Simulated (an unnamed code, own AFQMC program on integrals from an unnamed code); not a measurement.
# BC+ (singlet): AFQMC on the coupled-cluster ladder, cc-pVDZ

Aim: compute BC+ (singlet) with auxiliary-field quantum Monte Carlo on the same integrals as coupled cluster, and set the energies side by side.

The runs use the unnamed code, Gaussian basis, and an in-house AFQMC program on its integrals; all values are calculated; cc-pVDZ, frozen cores.

Plan: Full CI; PBE (unrestricted); r2SCAN (unrestricted); PBE0 (unrestricted); B3LYP (unrestricted); wB97M-V (unrestricted); B2PLYP (unrestricted); CCSD(T) on RHF; Full CI; CCSDT(Q) on RHF; CCSDTQ on RHF; CCSD(T) on RHF; CCSD(T) on RHF; Phaseless AFQMC, CISD trial on RHF; Phaseless AFQMC, single-determinant trial on RHF; Free-projection AFQMC, CISD trial on RHF; Phaseless AFQMC, CISD trial on RHF; UHF; CCSD(T) on UHF; Full CI in the symmetry of the determinant; CCSDT(Q) on UHF; CCSDTQ on UHF; Phaseless AFQMC, CISD trial on UHF; Phaseless AFQMC, single-determinant trial on UHF; Free-projection AFQMC, CISD trial on UHF; Free-projection AFQMC, single-determinant trial on UHF; Phaseless AFQMC, CISD trial on UHF.

1 further run of the same task is left out (it didn't finish).

**1. What is computed**

The geometry is a PBE0/def2-TZVP stationary point (not a proven minimum).

2 atoms, charge 1, spin multiplicity 1.

Atoms are counted from 1 here; the program's logs count them from 0.

Bond lengths: B1–C2 1.528 Å.

**2. Full CI**

File in.yaml:

```yaml
crystal:
  periodic: [false, false, false]
  atoms:
    - {symbol: B, position_ang: [0.000000, 0.000000, 0.000000]}
    - {symbol: C, position_ang: [0.000000, 0.000000, 1.528200]}
basis:
  gaussian: {orbitals: cc-pVDZ}
total_charge: 1
correlation: {method: fci, electrons: outside_noble_gas}
```

The run is started by

```
$ dft run in.yaml --threads 1 --pin off --events-out ev --progress --plain --max-ram 1843MiB
```

The program printed, cut to the lines that bear on the results:

```text
Functional definition: HF
  name "HF"
  cite "Fock, Z. Phys. 61, 126 (1930) doi:10.1007/BF01340294"
  parent pbe
[...]
493 factors; integrals over basis functions are off by at most 1.5e-7 eV
[...]
mean field -1683.16338237 eV, -61.8551134131 hartree, gradient 1.4e-6 eV, S^2 0.000000; 12 other end points of the search recorded, 0 dependent functions left out; unrestricted orbitals would lower it
unrestricted determinant -1686.07500823 eV, -61.9621136898 hartree, S^2 1.7531
2 core orbitals not correlated: weight in the atoms' cores, before any rotation towards them, 1.000 or more for the frozen orbitals, at most 0.000 for the correlated occupied ones
reference -1682.95033336 eV, -61.8472840064 hartree; 3, 3 occupied and 23, 23 virtual orbitals, 493 factors
state -1689.44270908 eV, -62.0858744134 hartree
Total energy: -1689.44270908 eV, -62.0858744134 hartree
```

Run time: 12 s. Hardware: 1 thread of Arm Neoverse V1, shared host.

From the report: 1,690,944 determinants, symmetry A1.

**3. PBE (unrestricted)**

Changes to in.yaml since step 2:

```diff
@@ -8,2 +8,4 @@
 total_charge: 1
-correlation: {method: fci, electrons: outside_noble_gas}
+magnetization: {spin_polarized: true, initial_magnetization: 0}
+hamiltonian: {xc: {name: PBE}}
+output: {orbitals: {seedname: orbitals}}
```

Same command.

The program printed, cut to the lines that bear on the results:

```text
Functional definition: PBE
  name "PBE"
  cite "Perdew, Burke & Ernzerhof, Phys. Rev. Lett. 77, 3865 (1996) doi:10.1103/PhysRevLett.77.3865"
  parent pbe
[...]
334 factors; their error is unknown
[...]
mean field -1691.85535670 eV, -62.1745375781 hartree, gradient 3.9e-6 eV, S^2 1.419005; 19 other end points of the search recorded, 0 dependent functions left out
reference -1691.85538177 eV, -62.1745384994 hartree; 5, 5 occupied and 23, 23 virtual orbitals, 334 factors
Total energy: -1691.85538177 eV, -62.1745384994 hartree
```

It took 4 s on 1 thread of Arm Neoverse V1, shared host.

From the report: ⟨S²⟩ of the determinant 1.419 (pure singlet: 0.00). The determinant is far from a pure spin state, so its energy mixes those of several spin states (harmless only where they are near-degenerate, as at dissociation).

**4. r2SCAN (unrestricted)**

Changes to in.yaml since step 3:

```diff
@@ -9,3 +9,2 @@
 magnetization: {spin_polarized: true, initial_magnetization: 0}
-hamiltonian: {xc: {name: PBE}}
-output: {orbitals: {seedname: orbitals}}
+hamiltonian: {xc: {name: r2SCAN}}
```

Launched as before.

The program printed, cut to the lines that bear on the results:

```text
Functional definition: r2SCAN
  name "r2SCAN"
  cite "Furness, Kaplan, Ning, Perdew & Sun, J. Phys. Chem. Lett. 11, 8208 (2020) doi:10.1021/acs.jpclett.0c02405"
  cite "Furness, Kaplan, Ning, Perdew & Sun, J. Phys. Chem. Lett. 11, 9248 (2020) doi:10.1021/acs.jpclett.0c03077"
  parent r2scan
[...]
334 factors; their error is unknown
[...]
mean field -1693.46991516 eV, -62.2338715070 hartree, gradient 2.3e-6 eV, S^2 1.678370; 15 other end points of the search recorded, 0 dependent functions left out
reference -1693.46992322 eV, -62.2338718032 hartree; 5, 5 occupied and 23, 23 virtual orbitals, 334 factors
Total energy: -1693.46992322 eV, -62.2338718032 hartree
```

It took 7.5 s on 1 thread of Arm Neoverse V1, shared host.

From the report: ⟨S²⟩ of the determinant 1.678 (pure singlet: 0.00). The determinant is far from a pure spin state, so its energy mixes those of several spin states (harmless only where they are near-degenerate, as at dissociation).

**5. PBE0 (unrestricted)**

Changes to in.yaml since step 4:

```diff
@@ -9,2 +9,3 @@
 magnetization: {spin_polarized: true, initial_magnetization: 0}
-hamiltonian: {xc: {name: r2SCAN}}
+hamiltonian: {xc: {name: PBE0}}
+output: {orbitals: {seedname: orbitals}}
```

The command is unchanged.

The program printed, cut to the lines that bear on the results:

```text
Functional definition: PBE0
  name "PBE0"
  cite "Adamo & Barone, J. Chem. Phys. 110, 6158 (1999) doi:10.1063/1.478522"
  cite "Perdew, Burke & Ernzerhof, Phys. Rev. Lett. 77, 3865 (1996) doi:10.1103/PhysRevLett.77.3865"
  parent pbe
[...]
266 factors; integrals over basis functions are off by at most 1.3e-3 eV
[...]
mean field -1691.96017552 eV, -62.1783895987 hartree, gradient 7.0e-6 eV, S^2 1.642256; 8 other end points of the search recorded, 0 dependent functions left out
reference -1691.96019455 eV, -62.1783902980 hartree; 5, 5 occupied and 23, 23 virtual orbitals, 266 factors
Total energy: -1691.96019455 eV, -62.1783902980 hartree
```

Run time: 2.4 s. Hardware: 1 thread of Arm Neoverse V1, shared host.

From the report: ⟨S²⟩ of the determinant 1.642 (pure singlet: 0.00). The determinant is far from a pure spin state, so its energy mixes those of several spin states (harmless only where they are near-degenerate, as at dissociation).

**6. B3LYP (unrestricted)**

Changes to in.yaml since step 5:

```diff
@@ -9,3 +9,2 @@
 magnetization: {spin_polarized: true, initial_magnetization: 0}
-hamiltonian: {xc: {name: PBE0}}
-output: {orbitals: {seedname: orbitals}}
+hamiltonian: {xc: {name: B3LYP}}
```

Launched as before.

The program printed, cut to the lines that bear on the results:

```text
Functional definition: B3LYP
  name "B3LYP"
  cite "Stephens, Devlin, Chabalowski & Frisch, J. Phys. Chem. 98, 11623 (1994) doi:10.1021/j100096a001"
  cite "Becke, Phys. Rev. A 38, 3098 (1988) doi:10.1103/PhysRevA.38.3098"
  cite "Lee, Yang & Parr, Phys. Rev. B 37, 785 (1988) doi:10.1103/PhysRevB.37.785"
  cite "Vosko, Wilk & Nusair, Can. J. Phys. 58, 1200 (1980) doi:10.1139/p80-159"
[...]
266 factors; integrals over basis functions are off by at most 1.3e-3 eV
[...]
mean field -1694.34379254 eV, -62.2659859085 hartree, gradient 4.1e-6 eV, S^2 1.544266; 16 other end points of the search recorded, 0 dependent functions left out
reference -1694.34395601 eV, -62.2659919157 hartree; 5, 5 occupied and 23, 23 virtual orbitals, 266 factors
Total energy: -1694.34395601 eV, -62.2659919157 hartree
```

It took 3 s on 1 thread of Arm Neoverse V1, shared host.

From the report: ⟨S²⟩ of the determinant 1.544 (pure singlet: 0.00). The determinant is far from a pure spin state, so its energy mixes those of several spin states (harmless only where they are near-degenerate, as at dissociation).

**7. wB97M-V (unrestricted)**

Changes to in.yaml since step 6:

```diff
@@ -9,2 +9,3 @@
 magnetization: {spin_polarized: true, initial_magnetization: 0}
-hamiltonian: {xc: {name: B3LYP}}
+hamiltonian: {xc: {name: wB97M-V}}
+output: {orbitals: {seedname: orbitals}}
```

Same command.

The program printed, cut to the lines that bear on the results:

```text
Functional definition: wB97M-V
  name "wB97M-V"
  cite "Mardirossian & Head-Gordon, J. Chem. Phys. 144, 214110 (2016) doi:10.1063/1.4952647"
  cite "Becke, J. Chem. Phys. 107, 8554 (1997) doi:10.1063/1.475007"
  cite "Vydrov & Van Voorhis, J. Chem. Phys. 133, 244103 (2010) doi:10.1063/1.3521275"
  # Of w^i u^j: cxij and so on, Table III.
[...]
  gx(w, u) = 1 - cx + cx01*u + cx10*w
[...]
266 factors; integrals over basis functions are off by at most 1.3e-3 eV
85 factors; integrals over basis functions are off by at most 3.3e-5 eV
[...]
mean field -1693.39135425 eV, -62.2309844469 hartree, gradient 5.8e-6 eV, S^2 1.423760; 13 other end points of the search recorded, 0 dependent functions left out
reference -1693.39138061 eV, -62.2309854157 hartree; 5, 5 occupied and 23, 23 virtual orbitals, 266 factors
Total energy: -1693.39138061 eV, -62.2309854157 hartree
```

It took 7.5 s on 1 thread of Arm Neoverse V1, shared host.

From the report: ⟨S²⟩ of the determinant 1.424 (pure singlet: 0.00). The determinant is far from a pure spin state, so its energy mixes those of several spin states (harmless only where they are near-degenerate, as at dissociation).

**8. B2PLYP (unrestricted)**

Changes to in.yaml since step 7:

```diff
@@ -9,3 +9,3 @@
 magnetization: {spin_polarized: true, initial_magnetization: 0}
-hamiltonian: {xc: {name: wB97M-V}}
-output: {orbitals: {seedname: orbitals}}
+hamiltonian: {xc: {name: B2PLYP}}
+correlation: {electrons: outside_noble_gas}
```

The command is unchanged.

The program printed, cut to the lines that bear on the results:

```text
Functional definition: B2PLYP
  name "B2PLYP"
  cite "Grimme, J. Chem. Phys. 124, 034108 (2006) doi:10.1063/1.2148954"
  cite "Becke, Phys. Rev. A 38, 3098 (1988) doi:10.1103/PhysRevA.38.3098"
  cite "Lee, Yang & Parr, Phys. Rev. B 37, 785 (1988) doi:10.1103/PhysRevB.37.785"
[...]
266 factors; integrals over basis functions are off by at most 1.3e-3 eV
[...]
mean field -1691.55148956 eV, -62.1633706666 hartree, gradient 2.5e-6 eV, S^2 1.650444; 16 other end points of the search recorded, 0 dependent functions left out
2 core orbitals not correlated: weight in the atoms' cores, before any rotation towards them, 1.000 or more for the frozen orbitals, at most 0.000 for the correlated occupied ones
reference -1691.55159457 eV, -62.1633745257 hartree; 3, 3 occupied and 23, 23 virtual orbitals, 266 factors
second order -3.20852030 eV of doubles, -0.00000000 eV of singles
Total energy: -1692.41789505 eV, -62.1952104812 hartree
```

It took 3.1 s on 1 thread of Arm Neoverse V1, shared host.

From the report: ⟨S²⟩ of the determinant 1.650 (pure singlet: 0.00). The determinant is far from a pure spin state, so its energy mixes those of several spin states (harmless only where they are near-degenerate, as at dissociation).

**9. CCSD(T) on RHF**

File in.yaml:

```yaml
crystal:
  periodic: [false, false, false]
  atoms:
    - {symbol: B, position_ang: [0.000000, 0.000000, 0.000000]}
    - {symbol: C, position_ang: [0.000000, 0.000000, 1.528200]}
basis:
  gaussian: {orbitals: cc-pVDZ}
total_charge: 1
magnetization: {spin_polarized: false}
correlation: {method: ccsd_t, electrons: outside_noble_gas, hamiltonian_folder: ham}
```

Launched as before.

The program printed, cut to the lines that bear on the results:

```text
Functional definition: HF
  name "HF"
  cite "Fock, Z. Phys. 61, 126 (1930) doi:10.1007/BF01340294"
  parent pbe
[...]
266 factors; integrals over basis functions are off by at most 1.3e-3 eV
[...]
mean field -1683.16337884 eV, -61.8551132834 hartree, gradient 1.3e-6 eV, S^2 0.000000; 13 other end points of the search recorded, 0 dependent functions left out; unrestricted orbitals would lower it
[...]
2 core orbitals not correlated: weight in the atoms' cores, before any rotation towards them, 1.000 or more for the frozen orbitals, at most 0.000 for the correlated occupied ones
reference -1682.95032871 eV, -61.8472838355 hartree; 3, 3 occupied and 23, 23 virtual orbitals, 266 factors
second order -4.76717969 eV of doubles, -0.00000000 eV of singles
cycle   1  -5.80630960 eV  change    1.5e-6 eV  update   4.9e-6
perturbative correction -0.44997514 eV, -0.0165362812 hartree
Total energy: -1689.20661345 eV, -62.0771980588 hartree
```

Wall time 0.93 s (1 thread of Arm Neoverse V1, shared host).

From the report: correlation -6.2563 eV; T1 0.050; largest double amplitude 0.29.

This run also writes the integrals to the folder ham.

**10. Full CI**

File in.yaml:

```yaml
hamiltonian:
  integrals:
    folder: ../ham
correlation: {method: fci}
```

Same command.

The program printed:

```text
Functional definition: HF
  name "HF"
  cite "Fock, Z. Phys. 61, 126 (1930) doi:10.1007/BF01340294"
  parent pbe
  exchange = exact_x
  correlation = 0
reference -1682.95032871 eV, -61.8472838355 hartree; 3, 3 occupied and 23, 23 virtual orbitals, 266 factors
state -1689.44269271 eV, -62.0858738119 hartree
Total energy: -1689.44269271 eV, -62.0858738119 hartree
```

Run time: 11 s. Hardware: 1 thread of Arm Neoverse V1, shared host.

From the report: 1,690,944 determinants.

**11. CCSDT(Q) on RHF**

File in.yaml:

```yaml
crystal:
  periodic: [false, false, false]
  atoms:
    - {symbol: B, position_ang: [0.000000, 0.000000, 0.000000]}
    - {symbol: C, position_ang: [0.000000, 0.000000, 1.528200]}
basis:
  gaussian: {orbitals: cc-pVDZ}
total_charge: 1
magnetization: {spin_polarized: false}
correlation: {method: ccsdt_q, electrons: outside_noble_gas}
```

Same command.

The program printed, cut to the lines that bear on the results:

```text
Functional definition: HF
  name "HF"
  cite "Fock, Z. Phys. 61, 126 (1930) doi:10.1007/BF01340294"
  parent pbe
[...]
493 factors; integrals over basis functions are off by at most 1.5e-7 eV
[...]
mean field -1683.16338237 eV, -61.8551134131 hartree, gradient 1.4e-6 eV, S^2 0.000000; 13 other end points of the search recorded, 0 dependent functions left out; unrestricted orbitals would lower it
[...]
reference -1682.95033336 eV, -61.8472840064 hartree; 3, 3 occupied and 23, 23 virtual orbitals, 493 factors
second order -4.76720357 eV of doubles, -0.00000000 eV of singles
cycle   1  -5.06554174 eV  change   -3.0e-1 eV  update   1.6e-1
[...]
cycle  28  -6.32654427 eV  change   -1.1e-7 eV  update   1.8e-7
perturbative correction -0.11536504 eV, -0.0042395868 hartree
Total energy: -1689.39224267 eV, -62.0840198069 hartree
```

Wall time 1.8 s (1 thread of Arm Neoverse V1, shared host).

From the report: correlation -6.4419 eV; T1 0.053; largest double amplitude 0.46.

**12. CCSDTQ on RHF**

Changes to in.yaml since step 11:

```diff
@@ -9,2 +9,2 @@
 magnetization: {spin_polarized: false}
-correlation: {method: ccsdt_q, electrons: outside_noble_gas}
+correlation: {method: ccsdtq, electrons: outside_noble_gas}
```

Launched as before.

The program printed, cut to the lines that bear on the results:

```text
Functional definition: HF
  name "HF"
  cite "Fock, Z. Phys. 61, 126 (1930) doi:10.1007/BF01340294"
  parent pbe
[...]
493 factors; integrals over basis functions are off by at most 1.5e-7 eV
[...]
mean field -1683.16338237 eV, -61.8551134131 hartree, gradient 1.4e-6 eV, S^2 0.000000; 13 other end points of the search recorded, 0 dependent functions left out; unrestricted orbitals would lower it
[...]
reference -1682.95033336 eV, -61.8472840064 hartree; 3, 3 occupied and 23, 23 virtual orbitals, 493 factors
second order -4.76720357 eV of doubles, -0.00000000 eV of singles
cycle   1  -5.06554174 eV  change   -3.0e-1 eV  update   1.6e-1
[...]
cycle  42  -6.48286125 eV  change   -1.7e-7 eV  update   4.0e-7
WARN: these amplitudes may be one of several solutions (largest doubles amplitude 0.92, level shift 0.00 eV)
Total energy: -1689.43319461 eV, -62.0855247630 hartree
```

Run time: 21 s. Hardware: 1 thread of Arm Neoverse V1, shared host.

From the report: correlation -6.4829 eV; T1 0.054; largest double amplitude 0.92. The report flags that the cluster equations may have other roots.

**13. CCSD(T) on RHF**

File in.yaml:

```yaml
crystal:
  periodic: [false, false, false]
  atoms:
    - {symbol: B, position_ang: [0.000000, 0.000000, 0.000000]}
    - {symbol: C, position_ang: [0.000000, 0.000000, 1.528200]}
basis:
  gaussian: {orbitals: def2-TZVPP}
total_charge: 1
magnetization: {spin_polarized: false}
correlation: {method: ccsd_t, electrons: outside_noble_gas}
```

Same command.

The program printed, cut to the lines that bear on the results:

```text
Functional definition: HF
  name "HF"
  cite "Fock, Z. Phys. 61, 126 (1930) doi:10.1007/BF01340294"
  parent pbe
[...]
390 factors; integrals over basis functions are off by at most 1.2e-3 eV
[...]
mean field -1683.45373839 eV, -61.8657837999 hartree, gradient 2.9e-6 eV, S^2 0.000000; 12 other end points of the search recorded, 0 dependent functions left out; unrestricted orbitals would lower it
[...]
2 core orbitals not correlated: weight in the atoms' cores, before any rotation towards them, 1.000 or more for the frozen orbitals, at most 0.000 for the correlated occupied ones
reference -1683.23896509 eV, -61.8578910266 hartree; 3, 3 occupied and 57, 57 virtual orbitals, 390 factors
second order -5.46533031 eV of doubles, -0.00000000 eV of singles
cycle   1  -6.35534139 eV  change    4.5e-6 eV  update   2.8e-6
perturbative correction -0.53935041 eV, -0.0198207619 hartree
Total energy: -1690.13365688 eV, -62.1112662767 hartree
```

It took 3.2 s on 1 thread of Arm Neoverse V1, shared host.

From the report: correlation -6.8947 eV; T1 0.049; largest double amplitude 0.27.

**14. CCSD(T) on RHF**

Changes to in.yaml since step 13:

```diff
@@ -6,3 +6,3 @@
 basis:
-  gaussian: {orbitals: def2-TZVPP}
+  gaussian: {orbitals: "def2-QZVPP.json"}
 total_charge: 1
```

Same command.

The program printed, cut to the lines that bear on the results:

```text
Functional definition: HF
  name "HF"
  cite "Fock, Z. Phys. 61, 126 (1930) doi:10.1007/BF01340294"
  parent pbe
[...]
700 factors; integrals over basis functions are off by at most 1.1e-3 eV
[...]
mean field -1683.51338295 eV, -61.8679756972 hartree, gradient 2.4e-6 eV, S^2 0.000000; 12 other end points of the search recorded, 0 dependent functions left out; unrestricted orbitals would lower it
[...]
2 core orbitals not correlated: weight in the atoms' cores, before any rotation towards them, 1.000 or more for the frozen orbitals, at most 0.000 for the correlated occupied ones
reference -1683.29901731 eV, -61.8600979053 hartree; 3, 3 occupied and 109, 109 virtual orbitals, 700 factors
second order -5.75506625 eV of doubles, -0.00000000 eV of singles
cycle   1  -6.54555126 eV  change    6.4e-6 eV  update   3.6e-6
perturbative correction -0.56545951 eV, -0.0207802538 hartree
Total energy: -1690.41002808 eV, -62.1214227310 hartree
```

Wall time 19 s (1 thread of Arm Neoverse V1, shared host); peak memory 0.49 GiB.

From the report: correlation -7.1110 eV; T1 0.048; largest double amplitude 0.27.

**15. Phaseless AFQMC, CISD trial on RHF**

It reads the integrals that the CCSD(T) run on this determinant wrote.

The run is started by

```
$ afqmc ham --method phaseless --trial cisd --walkers 190 --populations 1 --least-time 40 --time-step 0.005 --steps-per-block 50 --equilibration-blocks 28 --max-blocks 300 --target-error 0.00029 --factor-cut 1e-05 --seed 236 --release-times 0.24,0.51,0.99,1.62,2.4 --release-step 0.03 --release-every 4 --taylor-order 6
```

The program printed:

```text
orbitals 26  electrons 3 3  factors 182 of 266
reference energy -61.84728384 Eh
CCSD correlation -0.21337734 Eh in 17 cycles, weight of the determinant in the CISD state 0.7770
energy of the start -62.060661 Eh
 block  time / (1/Eh)  mean weight  energy / Eh
     1     0.250  1.0000  -62.058650
     2     0.500  0.9999  -62.060324
     3     0.750  1.0000  -62.061809
     4     1.000  1.0006  -62.067813
     5     1.250  1.0007  -62.068763
     6     1.500  0.9996  -62.072509
     7     1.750  0.9996  -62.070058
     8     2.000  1.0001  -62.074205
     9     2.250  1.0002  -62.072387
    10     2.500  0.9999  -62.073795
    17     4.250  1.0004  -62.070450
    25     6.250  0.9991  -62.068156
    33     8.250  0.9996  -62.074110
    41    10.250  0.9998  -62.073650
    49    12.250  1.0011  -62.069007
    57    14.250  1.0001  -62.073234
    65    16.250  1.0008  -62.084938
    73    18.250  1.0002  -62.070487
    81    20.250  0.9994  -62.073431
    89    22.250  0.9997  -62.066576
    97    24.250  1.0002  -62.076582
   105    26.250  1.0010  -62.069281
   113    28.250  1.0000  -62.074428
   121    30.250  1.0002  -62.078768
   129    32.250  0.9999  -62.078810
   137    34.250  0.9992  -62.075765
   145    36.250  0.9998  -62.070519
   153    38.250  1.0017  -62.071720
   161    40.250  0.9989  -62.075976
   169    42.250  1.0006  -62.073580
   177    44.250  0.9974  -62.077774
   185    46.250  1.0005  -62.078175
   193    48.250  0.9994  -62.081749
   201    50.250  0.9998  -62.074517
   209    52.250  0.9998  -62.076819
   217    54.250  1.0002  -62.080278
   225    56.250  0.9999  -62.067405
   233    58.250  0.9988  -62.070807
   241    60.250  1.0015  -62.078229
   249    62.250  1.0008  -62.087705
   257    64.250  1.0019  -62.075982
   265    66.250  1.0014  -62.066720
   273    68.250  0.9997  -62.065466
   281    70.250  1.0008  -62.072798
   289    72.250  1.0023  -62.074517
   297    74.250  1.0007  -62.072587
   305    76.250  1.0010  -62.069197
   313    78.250  1.0012  -62.085641
   321    80.250  0.9989  -62.070371
blocks merged  error / Eh  count
     1  0.000352  300
     2  0.000431  150
     4  0.000525  75
     8  0.000555  37
    16  0.000631  18
    32  0.000717  9
released: time / (1/Eh)  energy / Eh  error  mean overlap
  0.24  -62.075899  0.000975  1.0046
  0.51  -62.076618  0.001012  1.0026
  0.99  -62.077049  0.000741  1.0053
  1.62  -62.078654  0.001129  0.9948
  2.40  -62.078999  0.001208  0.9960
energy -62.073922 +/- 0.000631 Eh
```

Energy -1689.1175 ± 0.0172 eV. Caveats: constraint bias not in the error; error above the target.

(Part 1 of 3 ends here.)
